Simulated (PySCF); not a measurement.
# C₅H₉N: NMR shifts

What NMR shifts should C₅H₉N (`CCCCC#N`) show?

Programs: PySCF 2.14.0, with density-fitted response routines of our own. Each step states its level of theory. These are calculated values for one molecule in the gas phase, unless marked as measured. Atoms are numbered from 0 throughout.

**Experimental background.**

Pretsch, Buehlmann, Badertscher, Structure Determination of Organic Compounds, 4th ed. (2009) reports, for a solution: ¹H shift of H13, H14 against TMS 2.34 ppm; ¹H shift of H11, H12 against TMS 1.63 ppm; ¹H shift of H9, H10 against TMS 1.5 ppm; ¹H shift of H6, H7, H8 against TMS 0.96 ppm.

The results are compared with them further down.

## (1) The starting structure

15 atoms, charge 0, multiplicity 1; geometry from: GFN2-xTB.

Bonds of the start (Å): C0–C1 1.52, C1–C2 1.53, C2–C3 1.53, C3–C4 1.44, C4–N5 1.14, C0–H6 1.09, C0–H7 1.09, C0–H8 1.09, C1–H9 1.09, C1–H10 1.09, C2–H11 1.09, C2–H12 1.09, C3–H13 1.09, C3–H14 1.09.

## (2) Nuclear shieldings: PBE0/pcSseg-1

The job: settings as JSON, then the geometry in Å.

```
{"job": {"kind": "nmr", "xc": "PBE0", "basis": "pcSseg-1"}, "charge": 0, "multiplicity": 1}
C     -2.057671    -0.432972    -0.252181
C     -0.606638    -0.568624     0.191459
C      0.155767     0.743450     0.021893
C      1.629939     0.607597     0.425913
C      2.327734    -0.299659    -0.449165
N      2.871067    -1.014834    -1.156482
H     -2.584483    -1.375278    -0.125132
H     -2.110822    -0.150171    -1.301205
H     -2.567672     0.328153     0.335012
H     -0.574864    -0.873964     1.240502
H     -0.115696    -1.347604    -0.396396
H     -0.305695     1.518004     0.639064
H      0.096859     1.064179    -1.020804
H      1.708864     0.229773     1.449598
H      2.128897     1.579939     0.376011
```

With the program's defaults for keys left out, this is: GIAO PBE0/pcSseg-1 NMR shielding, non-relativistic, gas phase.

Standard output:

```text
coarse grid: 12072 points
cycle   1  E = -250.2583014687  dE =  5.566e-01  |g| = 4.826e-01  |ddm| = 3.302e+00
cycle   2  E = -250.1364655375  dE =  1.218e-01  |g| = 8.989e-01  |ddm| = 1.129e+00
cycle   3  E = -250.3134747414  dE = -1.770e-01  |g| = 1.551e-01  |ddm| = 7.239e-01
cycle   4  E = -250.3189100740  dE = -5.435e-03  |g| = 3.628e-02  |ddm| = 1.265e-01
cycle   5  E = -250.3192000104  dE = -2.899e-04  |g| = 8.329e-03  |ddm| = 3.554e-02
cycle   6  E = -250.3192168044  dE = -1.679e-05  |g| = 1.531e-03  |ddm| = 8.342e-03
cycle   7  E = -250.3192173084  dE = -5.040e-07  |g| = 4.079e-04  |ddm| = 1.306e-03
final grid: 115384 points
cycle   8  E = -250.3548900998  dE = -3.536e-05  |g| = 7.419e-03  |ddm| = 2.607e-02
cycle   9  E = -250.3548879421  dE =  2.158e-06  |g| = 8.032e-03  |ddm| = 1.251e-02
cycle  10  E = -250.3549043004  dE = -1.636e-05  |g| = 4.948e-04  |ddm| = 6.374e-03
cycle  11  E = -250.3549043578  dE = -5.738e-08  |g| = 1.396e-04  |ddm| = 5.532e-04
cycle  12  E = -250.3549043604  dE = -2.613e-09  |g| = 9.871e-05  |ddm| = 1.403e-04
cycle  13  E = -250.3549043623  dE = -1.891e-09  |g| = 2.890e-05  |ddm| = 7.941e-05
cycle  14  E = -250.3549043624  dE = -1.775e-10  |g| = 5.014e-06  |ddm| = 1.994e-05
converged SCF energy = -250.3549043624

GIAO shielding tensors (ppm)
atom      isotropic    diamagn.    paramagn.     s11        s22        s33       span
  0 C      170.336     246.393     -76.057    159.365    163.893    187.750     28.384
  1 C      160.243     249.543     -89.300    146.518    162.244    171.967     25.449
  2 C      153.898     249.556     -95.658    141.587    152.162    167.945     26.358
  3 C      168.230     248.807     -80.577    156.818    167.730    180.140     23.322
  4 C       62.564     260.524    -197.960    -56.059    -48.730    292.482    348.542
  5 N      -31.848     340.108    -371.956   -201.946   -194.458    300.860    502.807
  6 H       30.330      28.751       1.579     25.664     27.608     37.718     12.055
  7 H       30.743      30.143       0.600     26.497     28.973     36.759     10.262
  8 H       30.752      29.750       1.002     26.569     28.786     36.901     10.332
  9 H       30.540      32.533      -1.992     25.685     30.167     35.769     10.084
 10 H       29.748      33.296      -3.548     24.527     30.390     34.327      9.800
 11 H       30.274      32.281      -2.007     25.504     29.716     35.603     10.099
 12 H       30.249      32.769      -2.520     25.942     30.110     34.695      8.753
 13 H       29.654      29.103       0.551     25.552     28.125     35.286      9.734
 14 H       29.227      27.251       1.976     23.882     27.712     36.088     12.206
```

Wall time 15 s (1 thread, shared host).

Shifts follow as δ = σ(reference) − σ, with reference shieldings (ppm) from runs at the same level and on the same kind of geometry: ¹H TMS 31.72, ¹³C TMS 186.9, ¹⁵N NH3 267.7. The references are single molecules in the gas phase, so shifts against H2O, NH3, PH3, H3PO4 or CFCl3 are not on the usual liquid scales and can be off by tens of ppm. Atoms listed in one row are averaged.

```
     atoms                            environment  σ (ppm)  δ (ppm)  δ scaled to CDCl3  measured
        C4                         nitrile carbon     62.6    124.4              119.5         –
        C2                                sp3 CH2    153.9     33.0               30.3         –
        C1                                sp3 CH2    160.2     26.7               24.1         –
        C3                 sp3 CH2 α to a nitrile    168.2     18.7               16.3         –
        C0                          methyl carbon    170.3     16.6               14.3         –
  H13, H14  hydrogen on an sp3 CH2 α to a nitrile    29.44     2.28               2.25      2.34
   H9, H10                 hydrogen on an sp3 CH2    30.14     1.57               1.59      1.50
  H11, H12                 hydrogen on an sp3 CH2    30.26     1.46               1.48      1.63
H6, H7, H8            hydrogen on a methyl carbon    30.61     1.11               1.15      0.96
        N5                       nitrile nitrogen    -31.8    299.6                  –         –
```

The scaled column applies a straight-line fit of computed shieldings to shifts measured in CDCl3 (root-mean-square error 0.16 ppm for H, 1.9 ppm for C).

Sources of the measured values: solution, not stated per compound (mostly CDCl3 or CCl4); Pretsch, Buehlmann, Badertscher, Structure Determination of Organic Compounds, 4th ed. (2009), against TMS.

Charges from the same density, by scheme (e):

```
atoms  Mulliken    IAO  Hirshfeld  ESP fit
   C0     -0.26  -0.42      -0.11    -0.41
   C1     -0.29  -0.25      -0.06     0.22
   C2     -0.25  -0.24      -0.06     0.05
   C3     -0.19  -0.30      -0.04    -0.34
   C4      0.05   0.14       0.09     0.38
   N5     -0.25  -0.26      -0.24    -0.48
```

Mayer bond orders: C0–C1 1.07, C1–C2 1.02, C2–C3 1.04, C3–C4 1.01, C4–N5 3.05.

## (3) What came out

```
                                                              quantity                                                                     value
                                ¹³C shifts against TMS (PBE0/pcSseg-1)                                         124.4, 33.0, 26.7, 18.7, 16.6 ppm
¹H shifts against TMS (PBE0/pcSseg-1, means over atoms taken as alike)                                                2.28, 1.57, 1.46, 1.11 ppm
                                ¹⁵N shifts against NH3 (PBE0/pcSseg-1)                                                                 299.6 ppm
                              measured, and computed on the same scale  H13 δ 2.34, 2.28; H11 δ 1.63, 1.46; H9 δ 1.50, 1.57; H6 δ 0.96, 1.11 ppm
```

C4 (nitrile carbon) lies farthest downfield among carbon, at 124.4 ppm; C≡N carbons fall here, among the sp2 signals but without a proton. At PBE0/pcSseg-1: Shielding is most anisotropic at N5 (span 503 ppm, paramagnetic term -372 ppm). Against the measured ¹H shifts the unscaled results are off by 0.11 ppm on average (signed mean -0.00, 4 signals). Vibration, temperature and solvent are missing from the calculation, and it holds one conformer, so part of the miss against the measured shifts is not the functional's.
